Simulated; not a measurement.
# AlBH (doublet): correlated methods under varied settings at distance B1–Al2 = 3.252 Å

What do other methods and options give for AlBH (doublet) at this geometry, and how long do they take?

Program: an electronic-structure code, Gaussian basis. Level of theory: the settings change from run to run. These are calculated values, not measurements.

30 further runs of the same task are left out: 1 for a known fault of the program, 20 that didn't finish, 9 set aside as unsound or not needed.

## 1. The geometry

The geometry derives from a PBE0/def2-TZVP stationary point (not a proven minimum). One bond is set to the value named and the two fragments are kept rigid.

3 atoms, charge 0, spin multiplicity 2.

Atoms are counted from 1 here; the program's logs count them from 0.

Bond lengths: Al2–H3 1.601 Å.

## 2. CASCI(7,7)/6-31G

in.yaml reads:

```yaml
crystal:
  periodic: [false, false, false]
  atoms:
    - {symbol: B, position_ang: [0.000000, -0.234992, 2.358304]}
    - {symbol: Al, position_ang: [0.000000, 0.133961, -0.872699]}
    - {symbol: H, position_ang: [0.000000, -1.065509, -1.933518]}
basis:
  gaussian: {orbitals: 6-31G}
magnetization: {spin_polarized: false, initial_magnetization: 1}
correlation: {active_space: {window: {electrons: 7, orbitals: 7}, fixed_orbitals: true}}
```

The run is started by

```bash
dft run in.yaml --threads 1 --pin off --events-out ev --progress --plain --max-ram 2393MiB
```

Log:

```text
Functional definition: HF
  name "HF"
  cite "Fock, Z. Phys. 61, 126 (1930) doi:10.1007/BF01340294"
  parent pbe
  exchange = exact_x
  correlation = 0
296 factors; integrals over basis functions are off by at most 1.5e-4 eV
mean field evaluation 1: about -7261.6506 eV, gradient 1.0e1 eV
mean field evaluation 2: about -7261.6635 eV, gradient 1.0e1 eV
mean field evaluation 4: about -7263.5180 eV, gradient 2.2e0 eV
mean field evaluation 8: about -7263.9145 eV, gradient 9.2e-1 eV
mean field evaluation 16: about -7263.9908 eV, gradient 8.1e-4 eV
mean field evaluation 32: about -7260.3338 eV, gradient 8.9e-7 eV
mean field evaluation 64: about -7263.9908 eV, gradient 2.5e-6 eV
mean field evaluation 96: about -7260.3683 eV, gradient 5.4e-1 eV
mean field evaluation 128: about -7263.9762 eV, gradient 1.5e-1 eV
mean field evaluation 160: about -7263.7626 eV, gradient 2.6e0 eV
mean field evaluation 192: about -7263.9893 eV, gradient 2.1e-1 eV
mean field evaluation 224: about -7263.9908 eV, gradient 9.7e-5 eV
mean field -7263.99078550 eV, -266.9467376575 hartree, gradient 1.5e-6 eV, S^2 0.750000; 15 other end points of the search recorded, 0 dependent functions left out
reference -7263.99078550 eV, -266.9467376575 hartree; 10, 9 occupied and 14, 15 virtual orbitals, 296 factors
state -7264.65069249 eV, -266.9709887919 hartree
Total energy: -7264.65069249 eV, -266.9709887919 hartree
```

It took 0.54 s on 1 thread of Arm Neoverse V1, shared host.

From the report: 625 determinants; active occupations 2.00, 1.96, 1.94, 1.00, 0.05, 0.03, 0.03.

## 3. MRCISD+Q(1,3)/STO-3G

in.yaml, as its differences from that of step 2:

```diff
@@ -7,4 +7,5 @@
 basis:
-  gaussian: {orbitals: 6-31G}
+  gaussian: {orbitals: STO-3G}
 magnetization: {spin_polarized: false, initial_magnetization: 1}
-correlation: {active_space: {window: {electrons: 7, orbitals: 7}, fixed_orbitals: true}}
+correlation: {method: fic_mrcisd_q, electrons: valence, active_space: {window: {electrons: 1, orbitals: 3}}}
+scf: {lower_state_search: off}
```

Launched as before.

Log, cut to the lines that bear on the results:

```text
Functional definition: HF
  name "HF"
  cite "Fock, Z. Phys. 61, 126 (1930) doi:10.1007/BF01340294"
  parent pbe
[...]
163 factors; integrals over basis functions are off by at most 7.6e-5 eV
[...]
mean field -7174.34027428 eV, -263.6521421373 hartree, gradient 9.1e-7 eV, S^2 0.750000; 0 other end points of the search recorded, 0 dependent functions left out
reference -7174.34027428 eV, -263.6521421373 hartree; 10, 9 occupied and 5, 6 virtual orbitals, 163 factors
state -7174.34027428 eV, -263.6521421373 hartree
contracted CI cycle   1: correlation 0.00000000 eV, 0.0000000000 hartree, residual 6.87e0 eV
contracted CI cycle   2: correlation -1.92074702 eV, -0.0705861509 hartree, residual 2.11e0 eV
contracted CI cycle   3: correlation -2.08124545 eV, -0.0764843596 hartree, residual 6.55e-1 eV
contracted CI cycle   4: correlation -2.09733544 eV, -0.0770756559 hartree, residual 2.83e-1 eV
contracted CI cycle   5: correlation -2.09960019 eV, -0.0771588837 hartree, residual 9.99e-2 eV
contracted CI cycle   6: correlation -2.09998900 eV, -0.0771731723 hartree, residual 4.72e-2 eV
contracted CI cycle   7: correlation -2.10007398 eV, -0.0771762951 hartree, residual 2.28e-2 eV
contracted CI cycle   8: correlation -2.10009512 eV, -0.0771770722 hartree, residual 9.97e-3 eV
contracted CI cycle   9: correlation -2.10009909 eV, -0.0771772181 hartree, residual 4.61e-3 eV
contracted CI cycle  10: correlation -2.10009988 eV, -0.0771772471 hartree, residual 2.20e-3 eV
contracted CI cycle  11: correlation -2.10010004 eV, -0.0771772531 hartree, residual 7.25e-4 eV
state -7174.34027428 eV, -263.6521421373 hartree; corrected -7176.65855999 eV, -263.7373375656 hartree
WARN: 2 active orbitals are nearly empty or full. The corrections depend on them more than the energy does, and are more stable in an active space without them
Total energy: -7176.65855999 eV, -263.7373375656 hartree
Checks for a lower state left out: stability, starts, cluster_reference, orbital_swaps, neighbouring_geometries, increment
```

Run time: 0.3 s. Hardware: 1 thread of Arm Neoverse V1, shared host.

From the report: 2 determinants; active occupations 1.00, 0.00, 0.00. The report marks this result as in doubt.

## 4. CCSDT(Q)/B on UHF/6-31G

in.yaml reads:

```yaml
crystal:
  periodic: [false, false, false]
  atoms:
    - {symbol: B, position_ang: [0.000000, -0.234992, 2.358304]}
    - {symbol: Al, position_ang: [0.000000, 0.133961, -0.872699]}
    - {symbol: H, position_ang: [0.000000, -1.065509, -1.933518]}
basis:
  gaussian: {orbitals: 6-31G, point_charges: [{charge: 0.50, position_ang: [4.441, -0.070, -0.335]}]}
magnetization: {spin_polarized: true, initial_magnetization: 1}
correlation: {method: ccsdt_q_b, electrons: outside_noble_gas}
accuracy: high
scf: {omitted_lower_state_checks: [cluster_reference]}
```

Same command.

Log, cut to the lines that bear on the results:

```text
Functional definition: HF
  name "HF"
  cite "Fock, Z. Phys. 61, 126 (1930) doi:10.1007/BF01340294"
  parent pbe
[...]
520 factors; integrals over basis functions are off by at most 3.5e-9 eV
[...]
mean field -7263.98333354 eV, -266.9464638029 hartree, gradient 7.4e-8 eV, S^2 0.895994; 10 other end points of the search recorded, 0 dependent functions left out
6 core orbitals not correlated: weight in the atoms' cores, before any rotation towards them, 1.000 or more for the frozen orbitals, at most 0.000 for the correlated occupied ones
reference -7263.98333354 eV, -266.9464638029 hartree; 4, 3 occupied and 14, 15 virtual orbitals, 520 factors
second order -1.41766431 eV of doubles, -0.00000000 eV of singles
cycle   1  -1.94058954 eV  change   -5.2e-1 eV  update   9.1e-2
[...]
cycle  97  -2.53864425 eV  change  -6.1e-10 eV  update  5.5e-10
perturbative correction -0.00317245 eV, -0.0001165852 hartree
Total energy: -7266.52515024 eV, -267.0398738436 hartree
Checks for a lower state left out: cluster_reference
```

It took 4.3 s on 1 thread of Arm Neoverse V1, shared host.

From the report: ⟨S²⟩ of the determinant 0.896 (pure doublet: 0.75); correlation -2.5418 eV; T1 0.055; largest double amplitude 0.13.

## 5. MP2 on UHF/def2-mTZVP

in.yaml reads:

```yaml
crystal:
  periodic: [false, false, false]
  atoms:
    - {symbol: B, position_ang: [0.000000, -0.234992, 2.358304]}
    - {symbol: Al, position_ang: [0.000000, 0.133961, -0.872699]}
    - {symbol: H, position_ang: [0.000000, -1.065509, -1.933518]}
basis:
  gaussian: {orbitals: def2-mTZVP}
magnetization: {spin_polarized: true, initial_magnetization: 1}
correlation: {method: mp2, electrons: all}
accuracy: high
```

Launched as before.

Log, cut to the lines that bear on the results:

```text
Functional definition: HF
  name "HF"
  cite "Fock, Z. Phys. 61, 126 (1930) doi:10.1007/BF01340294"
  parent pbe
[...]
772 factors; integrals over basis functions are off by at most 3.5e-9 eV
[...]
mean field -7265.04811190 eV, -266.9855936858 hartree, gradient 8.9e-8 eV, S^2 0.911787; 10 other end points of the search recorded, 0 dependent functions left out
reference -7265.04811190 eV, -266.9855936858 hartree; 10, 9 occupied and 34, 35 virtual orbitals, 772 factors
second order -4.44035625 eV of doubles, -0.00000000 eV of singles
Total energy: -7269.48846815 eV, -267.1487737683 hartree
```

Run time: 2 s. Hardware: 1 thread of Arm Neoverse V1, shared host.

From the report: ⟨S²⟩ of the determinant 0.912 (pure doublet: 0.75).

## 6. CCSDT on ROHF/6-31G

in.yaml reads:

```yaml
crystal:
  periodic: [false, false, false]
  atoms:
    - {symbol: B, position_ang: [0.000000, -0.234992, 2.358304]}
    - {symbol: Al, position_ang: [0.000000, 0.133961, -0.872699]}
    - {symbol: H, position_ang: [0.000000, -1.065509, -1.933518]}
basis:
  gaussian: {orbitals: 6-31G}
magnetization: {spin_polarized: false, initial_magnetization: 1}
correlation: {method: ccsdt, electrons: all}
scf: {lower_state_search: off}
```

Same command.

Log, cut to the lines that bear on the results:

```text
Functional definition: HF
  name "HF"
  cite "Fock, Z. Phys. 61, 126 (1930) doi:10.1007/BF01340294"
  parent pbe
[...]
505 factors; integrals over basis functions are off by at most 9.7e-8 eV
[...]
mean field -7263.99083673 eV, -266.9467395401 hartree, gradient 3.7e-6 eV, S^2 0.750000; 0 other end points of the search recorded, 0 dependent functions left out
reference -7263.99083673 eV, -266.9467395401 hartree; 10, 9 occupied and 14, 15 virtual orbitals, 505 factors
second order -1.61820548 eV of doubles, -0.00422642 eV of singles
cycle   1  -2.15595146 eV  change   -5.3e-1 eV  update   9.1e-2
[...]
cycle  47  -2.69029431 eV  change   -3.8e-7 eV  update   6.7e-7
Total energy: -7266.68113104 eV, -267.0456060323 hartree
Checks for a lower state left out: stability, starts, cluster_reference, orbital_swaps, neighbouring_geometries, increment
```

It took 11 s on 1 thread of Arm Neoverse V1, shared host.

From the report: correlation -2.6903 eV; T1 0.041; largest double amplitude 0.14.

## 7. HF/6-31G

in.yaml, as its differences from that of step 6:

```diff
@@ -8,4 +8,4 @@
   gaussian: {orbitals: 6-31G}
-magnetization: {spin_polarized: false, initial_magnetization: 1}
-correlation: {method: ccsdt, electrons: all}
-scf: {lower_state_search: off}
+magnetization: {spin_polarized: true, initial_magnetization: 1}
+hamiltonian: {xc: hf}
+output: {forces: true, orbitals: {seedname: orbitals}}
```

Same command.

Log, cut to the lines that bear on the results:

```text
Functional definition: HF
  name "HF"
  cite "Fock, Z. Phys. 61, 126 (1930) doi:10.1007/BF01340294"
  parent pbe
[...]
296 factors; integrals over basis functions are off by at most 1.5e-4 eV
[...]
mean field -7264.03439787 eV, -266.9483403824 hartree, gradient 3.7e-6 eV, S^2 0.906638; 10 other end points of the search recorded, 0 dependent functions left out
[...]
reference -7264.03439787 eV, -266.9483403824 hartree; 10, 9 occupied and 14, 15 virtual orbitals, 296 factors
Total energy: -7264.03439787 eV, -266.9483403824 hartree
Atom 0 at     0.000000    -0.234992     2.358304 Å, force     0.000000    -0.045802    -0.185443 eV/Å
Atom 1 at     0.000000     0.133961    -0.872699 Å, force     0.000000     0.781770     0.655919 eV/Å
Atom 2 at     0.000000    -1.065509    -1.933518 Å, force    -0.000000    -0.735968    -0.470475 eV/Å
Dipole moment:     0.000000    -0.089350     0.024479 e Å
```

Run time: 0.75 s. Hardware: 1 thread of Arm Neoverse V1, shared host.

From the report: ⟨S²⟩ of the determinant 0.907 (pure doublet: 0.75).

## 8. MRCISD+Q(1,3)/6-31G

in.yaml reads:

```yaml
crystal:
  periodic: [false, false, false]
  atoms:
    - {symbol: B, position_ang: [0.000000, -0.234992, 2.358304]}
    - {symbol: Al, position_ang: [0.000000, 0.133961, -0.872699]}
    - {symbol: H, position_ang: [0.000000, -1.065509, -1.933518]}
basis:
  gaussian: {orbitals: 6-31G, fitting: {mean_field: def2-universal-jkfit}}
magnetization: {spin_polarized: false, initial_magnetization: 1}
correlation: {method: fic_mrcisd_q, electrons: all, active_space: {window: {electrons: 1, orbitals: 3}}}
scf: {lower_state_search: full}
```

Launched as before.

Log, cut to the lines that bear on the results:

```text
Functional definition: HF
  name "HF"
  cite "Fock, Z. Phys. 61, 126 (1930) doi:10.1007/BF01340294"
  parent pbe
[...]
221 factors; integrals over basis functions are off by at most 1.0e-1 eV
[...]
mean field -7263.99070892 eV, -266.9467348432 hartree, gradient 1.1e-6 eV, S^2 0.750000; 21 other end points of the search recorded, 0 dependent functions left out
reference -7263.99070892 eV, -266.9467348432 hartree; 10, 9 occupied and 14, 15 virtual orbitals, 221 factors
state -7263.99070892 eV, -266.9467348432 hartree
contracted CI cycle   1: correlation 0.00000000 eV, 0.0000000000 hartree, residual 9.49e0 eV
contracted CI cycle   2: correlation -2.25009409 eV, -0.0826894325 hartree, residual 2.96e0 eV
contracted CI cycle   3: correlation -2.39842925 eV, -0.0881406493 hartree, residual 9.68e-1 eV
contracted CI cycle   4: correlation -2.41684378 eV, -0.0888173706 hartree, residual 2.88e-1 eV
contracted CI cycle   5: correlation -2.42006433 eV, -0.0889357238 hartree, residual 2.02e-1 eV
contracted CI cycle   6: correlation -2.42135724 eV, -0.0889832371 hartree, residual 1.17e-1 eV
contracted CI cycle   7: correlation -2.42171481 eV, -0.0889963777 hartree, residual 4.87e-2 eV
contracted CI cycle   8: correlation -2.42177693 eV, -0.0889986606 hartree, residual 2.35e-2 eV
contracted CI cycle   9: correlation -2.42179227 eV, -0.0889992244 hartree, residual 1.02e-2 eV
contracted CI cycle  10: correlation -2.42179512 eV, -0.0889993293 hartree, residual 4.71e-3 eV
contracted CI cycle  11: correlation -2.42179569 eV, -0.0889993499 hartree, residual 1.94e-3 eV
state -7263.99070892 eV, -266.9467348432 hartree; corrected -7266.70291759 eV, -267.0464066735 hartree
WARN: 2 active orbitals are nearly empty or full. The corrections depend on them more than the energy does, and are more stable in an active space without them
Total energy: -7266.70291759 eV, -267.0464066735 hartree
```

Wall time 1.3 s (1 thread of Arm Neoverse V1, shared host).

From the report: 2 determinants; active occupations 1.00, 0.00, 0.00. The report marks this result as in doubt.

## 9. CCSDT on UHF/6-31G

in.yaml reads:

```yaml
crystal:
  periodic: [false, false, false]
  atoms:
    - {symbol: B, position_ang: [0.000000, -0.234992, 2.358304]}
    - {symbol: Al, position_ang: [0.000000, 0.133961, -0.872699]}
    - {symbol: H, position_ang: [0.000000, -1.065509, -1.933518]}
basis:
  gaussian: {orbitals: 6-31G}
magnetization: {spin_polarized: true, initial_magnetization: 1}
correlation: {method: ccsdt, electrons: all}
```

The command is unchanged.

Log, cut to the lines that bear on the results:

```text
Functional definition: HF
  name "HF"
  cite "Fock, Z. Phys. 61, 126 (1930) doi:10.1007/BF01340294"
  parent pbe
[...]
505 factors; integrals over basis functions are off by at most 9.7e-8 eV
[...]
mean field -7264.03444858 eV, -266.9483422459 hartree, gradient 2.8e-6 eV, S^2 0.906641; 18 other end points of the search recorded, 0 dependent functions left out
determinant -7264.03444858 eV, -266.9483422459 hartree, with singles and doubles -7266.59843491 eV, -267.0425670055 hartree
determinant -7263.97429978 eV, -266.9461318181 hartree, with singles and doubles -7266.49936465 eV, -267.0389262408 hartree
determinant -7263.75477538 eV, -266.9380644456 hartree, with singles and doubles -7266.28439999 eV, -267.0310264351 hartree
determinant -7262.81389464 eV, -266.9034877159 hartree, with singles and doubles -7264.90069343 eV, -266.9801761571 hartree
[...]
determinant -7261.91685282 eV, -266.8705220370 hartree, with singles and doubles -7264.38970738 eV, -266.9613977660 hartree
determinant -7261.65730860 eV, -266.8609839628 hartree, with singles and doubles -7264.74074582 eV, -266.9742981908 hartree
determinant -7264.03444858 eV, -266.9483422459 hartree, with singles and doubles -7266.59917680 eV, -267.0425942696 hartree
determinant -7263.97429978 eV, -266.9461318181 hartree, with singles and doubles -7266.50457480 eV, -267.0391177100 hartree
determinant -7263.75477538 eV, -266.9380644456 hartree, with singles and doubles -7266.28960168 eV, -267.0312175936 hartree
reference -7264.03444858 eV, -266.9483422459 hartree; 10, 9 occupied and 14, 15 virtual orbitals, 505 factors
second order -1.53298643 eV of doubles, -0.00000000 eV of singles
cycle   1  -2.04559634 eV  change   -5.1e-1 eV  update   9.1e-2
[...]
cycle  40  -2.64624981 eV  change   -7.3e-7 eV  update   2.0e-6
Total energy: -7266.68069839 eV, -267.0455901327 hartree
```

Wall time 15 s (1 thread of Arm Neoverse V1, shared host).

From the report: ⟨S²⟩ of the determinant 0.907 (pure doublet: 0.75); correlation -2.6462 eV; T1 0.035; largest double amplitude 0.13.

## 10. The runs in one table

Where basis and cores are those of an earlier FCI/6-31G run (-7266.5692 eV), and the state is the same kind, the miss against it is given. † marks a result that the program doubts.

| level | correlated | functions | energy (eV) | from FCI (meV) | time |
| --- | --- | --- | --- | --- | --- |
| CASCI(7,7)/6-31G |  | 24 | -7264.6507 | 1918.5 | 0.54 s |
| MRCISD+Q(1,3)/STO-3G † | valence | 15 | -7176.6586 |  | 0.3 s |
| CCSDT(Q)/B on UHF/6-31G (beside a point charge) | outside noble gas | 24 | -7266.5252 |  | 4.3 s |
| MP2 on UHF/def2-mTZVP | all | 44 | -7269.4885 |  | 2 s |
| CCSDT on ROHF/6-31G | all | 24 | -7266.6811 |  | 11 s |
| HF/6-31G |  | 24 | -7264.0344 | 2534.8 | 0.75 s |
| MRCISD+Q(1,3)/6-31G † | all | 24 | -7266.7029 |  | 1.3 s |
| CCSDT on UHF/6-31G | all | 24 | -7266.6807 |  | 15 s |

## 11. Results

```
quantity                          value
    runs                              8
quickest  MRCISD+Q(1,3)/STO-3G †, 0.3 s
 slowest       CCSDT on UHF/6-31G, 15 s
```

**Reading.** Total energies in different bases, with other cores or another treatment of relativity can't be set against each other. CCSDT on UHF/6-31G took 48 times as long as MRCISD+Q(1,3)/STO-3G †; the jobs differ in more than the method. Hartree-Fock, CASSCF and CASCI lack dynamic correlation by design.
